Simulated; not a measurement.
# AlO₂ (doublet): one geometry, many settings at a displaced geometry (v1)

Aim: run AlO₂ (doublet) at one geometry under a spread of methods and options, and see what each costs and gives.

Program: an electronic-structure code, Gaussian basis. Level of theory: the settings change from run to run. These are calculated values, not measurements.

35 further runs of the same task are left out: 12 for a known fault of the program, 7 that didn't finish, 16 set aside as unsound or not needed.

**1. The geometry**

The geometry is a PBE0/def2-TZVP stationary point (not a proven minimum) with its atoms shifted at random (size 0.040 Å).

3 atoms, charge 0, spin multiplicity 2.

Atoms are counted from 1 here; the program's logs count them from 0.

Bond lengths: Al1–O2 1.745 Å, O2–O3 1.339 Å. Angles: Al1–O2–O3 176.3°.

**2. CISDT/STO-3G**

Contents of in.yaml:

```yaml
crystal:
  periodic: [false, false, false]
  atoms:
    - {symbol: Al, position_ang: [-0.015433, -0.009008, 1.608585]}
    - {symbol: O, position_ang: [-0.016266, -0.025151, -0.135914]}
    - {symbol: O, position_ang: [0.031698, 0.034159, -1.472672]}
basis:
  gaussian: {orbitals: STO-3G}
magnetization: {spin_polarized: false, initial_magnetization: 1}
correlation: {active_space: {ras: {orbitals: [7, 1, 4], electrons: 15, max_holes: 3, max_particles: 3}, fixed_orbitals: true}}
scf: {lower_state_search: off}
output: {forces: true}
```

On the command line:

```sh
$ dft run in.yaml --threads 1 --pin off --events-out ev --progress --plain --max-ram 2393MiB
```

Standard output:

```text
Functional definition: HF
  name "HF"
  cite "Fock, Z. Phys. 61, 126 (1930) doi:10.1007/BF01340294"
  parent pbe
  exchange = exact_x
  correlation = 0
these checks for a lower state are left out or cut short: starts, cluster_reference, orbital_swaps, neighbouring_geometries, increment
238 factors; integrals over basis functions are off by at most 4.1e-5 eV
mean field evaluation 1: about -10518.4662 eV, gradient 1.5e1 eV
mean field evaluation 2: about -10518.5935 eV, gradient 1.5e1 eV
mean field evaluation 4: about -10520.5768 eV, gradient 2.4e0 eV
mean field evaluation 8: about -10520.7725 eV, gradient 1.7e-1 eV
mean field evaluation 16: about -10520.7729 eV, gradient 5.3e-2 eV
mean field evaluation 32: about -10520.7736 eV, gradient 1.0e-5 eV
mean field -10520.77359924 eV, -386.6312985354 hartree, gradient 1.3e-10 eV, S^2 0.750000; 1 other end points of the search recorded, 0 dependent functions left out
reference -10520.77359924 eV, -386.6312985354 hartree; 15, 14 occupied and 4, 5 virtual orbitals, 238 factors
state -10523.81310540 eV, -386.7429983267 hartree
the calculation of the forces begins
Total energy: -10523.81310540 eV, -386.7429983267 hartree
Atom 0 at    -0.015433    -0.009008     1.608585 Å, force     0.027925     0.022567    -2.177677 eV/Å
Atom 1 at    -0.016266    -0.025151    -0.135914 Å, force    -0.122298    -0.148271     3.754362 eV/Å
Atom 2 at     0.031698     0.034159    -1.472672 Å, force     0.094373     0.125704    -1.576685 eV/Å
Dipole moment:    -0.000366     0.004559     0.596296 e Å
Checks for a lower state left out: starts, cluster_reference, orbital_swaps, neighbouring_geometries, increment
```

Wall time 0.84 s (1 thread of Arm Neoverse V1, shared host).

From the report: 9,748 determinants.

**3. CASCI(3,5)/STO-3G**

in.yaml: that of step 2 with these lines changed.

```diff
@@ -9,4 +9,3 @@
 magnetization: {spin_polarized: false, initial_magnetization: 1}
-correlation: {active_space: {ras: {orbitals: [7, 1, 4], electrons: 15, max_holes: 3, max_particles: 3}, fixed_orbitals: true}}
-scf: {lower_state_search: off}
+correlation: {active_space: {window: {electrons: 3, orbitals: 5}, fixed_orbitals: true, states: [{multiplicity: 2, weights: [1, 1]}]}}
 output: {forces: true}
```

The command is unchanged.

Standard output (excerpt; [...] marks lines left out):

```text
Functional definition: HF
  name "HF"
  cite "Fock, Z. Phys. 61, 126 (1930) doi:10.1007/BF01340294"
  parent pbe
[...]
319 factors; integrals over basis functions are off by at most 6.3e-8 eV
[...]
mean field -10520.77368023 eV, -386.6313015121 hartree, gradient 1.1e-10 eV, S^2 0.750000; 6 other end points of the search recorded, 0 dependent functions left out
reference -10520.77368023 eV, -386.6313015121 hartree; 15, 14 occupied and 4, 5 virtual orbitals, 319 factors
state -10520.97309325 eV, -386.6386298054 hartree
state -10515.20613086 eV, -386.4266978465 hartree
[...]
Total energy: -10518.08961206 eV, -386.5326638260 hartree
Atom 0 at    -0.015433    -0.009008     1.608585 Å, force    -0.181089    -0.036875    26.925726 eV/Å
Atom 1 at    -0.016266    -0.025151    -0.135914 Å, force     1.200964     1.358312   -48.295639 eV/Å
Atom 2 at     0.031698     0.034159    -1.472672 Å, force    -1.019875    -1.321436    21.369913 eV/Å
Dipole moment:     0.011269    -0.006591    -2.714948 e Å
```

It took 0.54 s on 1 thread of Arm Neoverse V1, shared host.

From the report: 26 determinants; active occupations (of the averaged states) 1.49, 1.42, 0.08, 0.01, 0.00.

**4. NEVPT2(7,4)/cc-pVDZ**

Contents of in.yaml:

```yaml
crystal:
  periodic: [false, false, false]
  atoms:
    - {symbol: Al, position_ang: [-0.015433, -0.009008, 1.608585]}
    - {symbol: O, position_ang: [-0.016266, -0.025151, -0.135914]}
    - {symbol: O, position_ang: [0.031698, 0.034159, -1.472672]}
basis:
  gaussian: {orbitals: cc-pVDZ, point_charges: [{charge: 0.50, position_ang: [3.801, 0.705, -0.588]}]}
magnetization: {spin_polarized: false, initial_magnetization: 1}
correlation: {method: sc_nevpt2, electrons: valence, active_space: {window: {electrons: 7, orbitals: 4}}}
```

Launched as before.

Standard output (excerpt; [...] marks lines left out):

```text
Functional definition: HF
  name "HF"
  cite "Fock, Z. Phys. 61, 126 (1930) doi:10.1007/BF01340294"
  parent pbe
[...]
442 factors; integrals over basis functions are off by at most 1.4e-3 eV
[...]
mean field -10654.49702750 eV, -391.5455438831 hartree, gradient 3.4e-6 eV, S^2 0.750000; 6 other end points of the search recorded, 0 dependent functions left out
reference -10654.49702750 eV, -391.5455438831 hartree; 15, 14 occupied and 31, 32 virtual orbitals, 442 factors
state -10654.49702750 eV, -391.5455438831 hartree
state -10654.49702750 eV, -391.5455438831 hartree; corrected -10664.68814919 eV, -391.9200606974 hartree
WARN: 3 active orbitals are nearly empty or full. The corrections depend on them more than the energy does, and are more stable in an active space without them
Total energy: -10664.68814919 eV, -391.9200606974 hartree
```

Run time: 2.7 s. Hardware: 1 thread of Arm Neoverse V1, shared host.

From the report: 4 determinants; active occupations 2.00, 2.00, 2.00, 1.00. The report marks this result as in doubt.

**5. MRCISD+Q(relaxed)(13,8)/STO-3G**

Contents of in.yaml:

```yaml
crystal:
  periodic: [false, false, false]
  atoms:
    - {symbol: Al, position_ang: [-0.015433, -0.009008, 1.608585]}
    - {symbol: O, position_ang: [-0.016266, -0.025151, -0.135914]}
    - {symbol: O, position_ang: [0.031698, 0.034159, -1.472672]}
basis:
  gaussian: {orbitals: STO-3G, point_charges: [{charge: -0.50, position_ang: [3.772, -0.847, -0.686]}]}
magnetization: {spin_polarized: false, initial_magnetization: 1}
correlation: {method: fic_mrcisd_q_relaxed, electrons: outside_noble_gas, active_space: {window: {electrons: 13, orbitals: 8}}}
```

The command is unchanged.

Standard output (excerpt; [...] marks lines left out):

```text
Functional definition: HF
  name "HF"
  cite "Fock, Z. Phys. 61, 126 (1930) doi:10.1007/BF01340294"
  parent pbe
[...]
238 factors; integrals over basis functions are off by at most 4.1e-5 eV
[...]
mean field -10520.75625499 eV, -386.6306611461 hartree, gradient 2.8e-6 eV, S^2 0.750000; 4 other end points of the search recorded, 0 dependent functions left out
reference -10520.75625499 eV, -386.6306611461 hartree; 15, 14 occupied and 4, 5 virtual orbitals, 238 factors
state -10522.28128516 eV, -386.6867049714 hartree
contracted CI cycle   1: correlation 0.00000000 eV, 0.0000000000 hartree, residual 7.28e0 eV
contracted CI cycle   2: correlation -1.34590679 eV, -0.0494611624 hartree, residual 2.36e0 eV
contracted CI cycle   3: correlation -1.52226641 eV, -0.0559422587 hartree, residual 1.04e0 eV
contracted CI cycle   4: correlation -1.54551401 eV, -0.0567965922 hartree, residual 5.56e-1 eV
contracted CI cycle   5: correlation -1.55230102 eV, -0.0570460102 hartree, residual 2.38e-1 eV
contracted CI cycle   6: correlation -1.55365468 eV, -0.0570957563 hartree, residual 1.08e-1 eV
contracted CI cycle   7: correlation -1.55396817 eV, -0.0571072771 hartree, residual 4.74e-2 eV
contracted CI cycle   8: correlation -1.55402111 eV, -0.0571092225 hartree, residual 1.94e-2 eV
contracted CI cycle   9: correlation -1.55402923 eV, -0.0571095208 hartree, residual 8.61e-3 eV
contracted CI cycle  10: correlation -1.55403092 eV, -0.0571095828 hartree, residual 4.61e-3 eV
contracted CI cycle  11: correlation -1.55403143 eV, -0.0571096016 hartree, residual 1.95e-3 eV
contracted CI cycle  12: correlation -1.55403153 eV, -0.0571096052 hartree, residual 7.42e-4 eV
state -10522.28128516 eV, -386.6867049714 hartree; corrected -10523.94632779 eV, -386.7478941593 hartree
Total energy: -10523.94632779 eV, -386.7478941593 hartree
```

It took 2 s on 1 thread of Arm Neoverse V1, shared host.

From the report: 224 determinants; active occupations 2.00, 2.00, 2.00, 2.00, 1.98, 1.95, 1.02, 0.06.

**6. MRCISD+Q(1,2)/STO-3G**

Contents of in.yaml:

```yaml
crystal:
  periodic: [false, false, false]
  atoms:
    - {symbol: Al, position_ang: [-0.015433, -0.009008, 1.608585]}
    - {symbol: O, position_ang: [-0.016266, -0.025151, -0.135914]}
    - {symbol: O, position_ang: [0.031698, 0.034159, -1.472672]}
basis:
  gaussian: {orbitals: STO-3G}
magnetization: {spin_polarized: false, initial_magnetization: 1}
correlation: {method: fic_mrcisd_q, electrons: outside_noble_gas, active_space: {window: {electrons: 1, orbitals: 2}}}
```

The command is unchanged.

Standard output (excerpt; [...] marks lines left out):

```text
Functional definition: HF
  name "HF"
  cite "Fock, Z. Phys. 61, 126 (1930) doi:10.1007/BF01340294"
  parent pbe
[...]
238 factors; integrals over basis functions are off by at most 4.1e-5 eV
[...]
mean field -10520.77359924 eV, -386.6312985354 hartree, gradient 8.3e-6 eV, S^2 0.750000; 6 other end points of the search recorded, 0 dependent functions left out
reference -10520.77359924 eV, -386.6312985354 hartree; 15, 14 occupied and 4, 5 virtual orbitals, 238 factors
state -10520.77359924 eV, -386.6312985354 hartree
contracted CI cycle   1: correlation 0.00000000 eV, 0.0000000000 hartree, residual 1.11e1 eV
contracted CI cycle   2: correlation -2.47908186 eV, -0.0911045781 hartree, residual 3.08e0 eV
contracted CI cycle   3: correlation -2.79384120 eV, -0.1026717705 hartree, residual 1.37e0 eV
contracted CI cycle   4: correlation -2.86133650 eV, -0.1051521769 hartree, residual 6.57e-1 eV
contracted CI cycle   5: correlation -2.87556965 eV, -0.1056752355 hartree, residual 2.75e-1 eV
contracted CI cycle   6: correlation -2.87824966 eV, -0.1057737239 hartree, residual 1.21e-1 eV
contracted CI cycle   7: correlation -2.87869575 eV, -0.1057901175 hartree, residual 4.71e-2 eV
contracted CI cycle   8: correlation -2.87876291 eV, -0.1057925857 hartree, residual 1.75e-2 eV
contracted CI cycle   9: correlation -2.87877116 eV, -0.1057928890 hartree, residual 6.95e-3 eV
contracted CI cycle  10: correlation -2.87877228 eV, -0.1057929298 hartree, residual 2.70e-3 eV
contracted CI cycle  11: correlation -2.87877248 eV, -0.1057929374 hartree, residual 9.82e-4 eV
state -10520.77359924 eV, -386.6312985354 hartree; corrected -10523.96530957 eV, -386.7485917270 hartree
WARN: 1 active orbitals are nearly empty or full. The corrections depend on them more than the energy does, and are more stable in an active space without them
Total energy: -10523.96530957 eV, -386.7485917270 hartree
```

Wall time 1.1 s (1 thread of Arm Neoverse V1, shared host).

From the report: 1 determinant; active occupations 1.00, 0.00. The report marks this result as in doubt.

**7. BCCD(T) on UHF/cc-pVDZ**

Contents of in.yaml:

```yaml
crystal:
  periodic: [false, false, false]
  atoms:
    - {symbol: Al, position_ang: [-0.015433, -0.009008, 1.608585]}
    - {symbol: O, position_ang: [-0.016266, -0.025151, -0.135914]}
    - {symbol: O, position_ang: [0.031698, 0.034159, -1.472672]}
basis:
  gaussian: {orbitals: cc-pVDZ}
magnetization: {spin_polarized: true, initial_magnetization: 1}
correlation: {method: bccd_t, electrons: outside_noble_gas}
output: {forces: true}
```

Launched as before.

Standard output (excerpt; [...] marks lines left out):

```text
Functional definition: HF
  name "HF"
  cite "Fock, Z. Phys. 61, 126 (1930) doi:10.1007/BF01340294"
  parent pbe
[...]
442 factors; integrals over basis functions are off by at most 7.9e-4 eV
[...]
mean field -10654.59683886 eV, -391.5492118831 hartree, gradient 1.5e-10 eV, S^2 0.759000; 15 other end points of the search recorded, 0 dependent functions left out
determinant -10654.59683886 eV, -391.5492118831 hartree, with singles and doubles -10665.59224558 eV, -391.9532856271 hartree
determinant -10654.59663306 eV, -391.5492043198 hartree, with singles and doubles -10665.59215876 eV, -391.9532824363 hartree
determinant -10652.07466132 eV, -391.4565235680 hartree, with singles and doubles -10662.48021493 eV, -391.8389206100 hartree
determinant -10652.07352380 eV, -391.4564817647 hartree, with singles and doubles -10662.48050384 eV, -391.8389312272 hartree
[...]
7 core orbitals not correlated: weight in the atoms' cores, before any rotation towards them, 1.000 or more for the frozen orbitals, at most 0.000 for the correlated occupied ones
reference -10654.59683886 eV, -391.5492118831 hartree; 8, 7 occupied and 31, 32 virtual orbitals, 442 factors
second order -10.27434444 eV of doubles, -0.00000000 eV of singles
cycle   1  -10.92748931 eV  change    7.6e-2 eV  update   2.3e-2
[...]
cycle   7  -10.94621115 eV  change   -1.2e-9 eV  update  9.8e-10
perturbative correction -0.38404897 eV, -0.0141135392 hartree
[...]
Total energy: -10665.92709898 eV, -391.9655912625 hartree
Atom 0 at    -0.015433    -0.009008     1.608585 Å, force     0.001129     0.007449     0.676528 eV/Å
Atom 1 at    -0.016266    -0.025151    -0.135914 Å, force     0.016070     0.013568    -1.185169 eV/Å
Atom 2 at     0.031698     0.034159    -1.472672 Å, force    -0.017199    -0.021017     0.508641 eV/Å
Dipole moment:     0.004170     0.009384     0.378357 e Å
```

Wall time 21 s (1 thread of Arm Neoverse V1, shared host).

From the report: ⟨S²⟩ of the determinant 0.759 (pure doublet: 0.75); correlation -11.3303 eV; largest double amplitude 0.11.

**8. The runs in one table**

Where basis and cores are those of an earlier UCCSDT(Q)/cc-pVDZ run (-10665.9983 eV), and the state is the same kind, the miss against it is given. † marks a result that the program doubts.

| level | correlated | functions | energy (eV) | from UCCSDT(Q) (meV) | time |
| --- | --- | --- | --- | --- | --- |
| CISDT/STO-3G | outside noble gas | 19 | -10523.8131 |  | 0.84 s |
| CASCI(3,5)/STO-3G (mean of several states) |  | 19 | -10518.0896 |  | 0.54 s |
| NEVPT2(7,4)/cc-pVDZ (beside a point charge) † | valence | 46 | -10664.6881 |  | 2.7 s |
| MRCISD+Q(relaxed)(13,8)/STO-3G (beside a point charge) | outside noble gas | 19 | -10523.9463 |  | 2 s |
| MRCISD+Q(1,2)/STO-3G † | outside noble gas | 19 | -10523.9653 |  | 1.1 s |
| BCCD(T) on UHF/cc-pVDZ | outside noble gas | 46 | -10665.9271 | 71.2 | 21 s |

**9. Summary of results**

```
quantity                                               value
    runs                                                   6
quickest  CASCI(3,5)/STO-3G (mean of several states), 0.54 s
 slowest                        BCCD(T) on UHF/cc-pVDZ, 21 s
```

**Reading.** Total energies in different bases, with other cores or another treatment of relativity can't be set against each other. BCCD(T) on UHF/cc-pVDZ took 39 times as long as CASCI(3,5)/STO-3G (mean of several states); the jobs differ in more than the method.
